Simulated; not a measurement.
**Bi: computed property card**

Bi:
```yaml
crystal:
  lattice:
    - [2.26642, 1.30852, 3.88637]
    - [-2.26642, 1.30852, 3.88637]
    - [0.00000, -2.61704, 3.88637]
  atoms:
    - { symbol: Bi, position: [0.23706, 0.23706, 0.23706] }
    - { symbol: Bi, position: [0.76294, 0.76294, 0.76294] }
```

Space group R-3m (No. 166), A7 (α-As type); conventional cell a = b = 4.5328 Å, c = 11.6591 Å, α = β = 90.00°, γ = 120.00°.

Method: DFT-PBE+D3(BJ) with PAW potentials. The cell and atoms are relaxed at this level. Other levels are named where they apply.

### Cell and energy

* **Volume per atom**: 34.58 Å³
* **Density**: 10.04 g/cm³

### Electronic structure

Electronic character: no gap, with almost no states at the Fermi level (zero-gap or semimetallic)
Density of states at the Fermi level: 0.01 states/eV per atom (mean over ±0.08 eV)

### Mechanics

Bulk modulus (Birch–Murnaghan fit): 37.6 GPa
Pressure derivative B′: 6.6
Elastic constants (relaxed ions, GPa): C11 = 71.7, C12 = 30.1, C13 = 27.9, C14 = -8.2, C33 = 41.9, C44 = 13.7
Mechanical stability: stable (all eigenvalues of C positive)
Hill bulk and shear moduli: 38.2 and 14.3 GPa
Young's modulus: 38.1 GPa
Poisson's ratio: 0.33
Debye temperature from the elastic constants: 122 K

Measured values beside these (the calculation is for a static lattice, so differences also hold thermal and zero-point effects unless the basis says static lattice):

| quantity | measured | PBE+D3(BJ) | basis and source |
|---|---|---|---|
| V (Å³/atom) | 35.13 | 34.58 | static lattice; 0 K; as given in K. Lejaeghere, V. Van Speybroeck, G. Van Oost et al., Critical reviews in solid state and materials sciences (2013), arXiv:1204.2733 |
| B₀ (GPa) | 32.1 | 37.6 | static lattice; 0 K; as given in K. Lejaeghere, V. Van Speybroeck, G. Van Oost et al., Critical reviews in solid state and materials sciences (2013), arXiv:1204.2733 |
| C11 (GPa) | 69.3 | 71.7 | 0 K or low temperature; 4 K; as given in B. Arnaud, S. Lebègue, G. Raffy, Physical review. B. (2016), arXiv:1602.08959 |
| C12 (GPa) | 24.5 | 30.1 | 0 K or low temperature; 4 K; as given in B. Arnaud, S. Lebègue, G. Raffy, Physical review. B. (2016), arXiv:1602.08959 |
| C13 (GPa) | 25.4 | 27.9 | 0 K or low temperature; 4 K; as given in B. Arnaud, S. Lebègue, G. Raffy, Physical review. B. (2016), arXiv:1602.08959 |
| C33 (GPa) | 40.4 | 41.9 | 0 K or low temperature; 4 K; as given in B. Arnaud, S. Lebègue, G. Raffy, Physical review. B. (2016), arXiv:1602.08959 |
| C44 (GPa) | 13.5 | 13.7 | 0 K or low temperature; 4 K; as given in B. Arnaud, S. Lebègue, G. Raffy, Physical review. B. (2016), arXiv:1602.08959 |

Symmetry was held in the PBE+D3(BJ) relaxation. The pairwise dispersion correction was not fitted to metals. As this level gives no gap, shear constants depend on the k-mesh and smearing (Fermi–Dirac, 0.1 eV here). Axis ratios of metals converge slowly with the k-mesh, so a and c are less sure than the volume. Spin–orbit coupling is left out wherever it is not named.

Potentials: the later of the program's two PAW sets.
